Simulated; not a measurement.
Rock-salt EuSe was calculated with r²SCAN-D4 (PAW).

Settings: plane-wave cutoff 560 eV, 16×16×16 k mesh, Fermi–Dirac smearing 0.05 eV, spin-polarised with parallel moments, scalar-relativistic PAW data made under PBE.

Energies at three volumes about the minimum:

```tsv
V (Å³/atom)	E − E_lowest (meV/atom)
27.776	1.73
28.343	0.00
28.910	1.62
```

**Question.** Fit a parabola by hand: where is the minimum, and what is the bulk modulus?

**Answer.** Slopes: (0.00 − 1.73)/(28.343 − 27.776) = -3.051 and (1.62 − 0.00)/(28.910 − 28.343) = 2.857 meV/Å³. Curvature E″ = 2 × (2.857 − (-3.051))/(28.910 − 27.776) = 10.420 meV/Å⁶. From the middle of the first interval, the slope vanishes at V0 = 28.0595 − (-3.051)/10.420 = 28.352 Å³/atom. B = V0 E″ = 28.352 × 10.420 meV/Å³ × 0.1602 GPa per meV/Å³ = 47.3 GPa. The full Birch–Murnaghan fit to all volumes gives V0 = 28.343 Å³/atom and B0 = 47.3 GPa.

Measured, for comparison: bulk modulus 52 GPa (room temperature, no zero-point or thermal correction; as tabulated in arXiv:1003.2039). Computed (rounded) less measured: bulk modulus -9 %.

Note: the magnetic order was assumed, not searched for or taken from measurement; the 4f shell is treated without U or exact exchange, so its levels and filling can be wrong.

The program is a code for electronic structure.
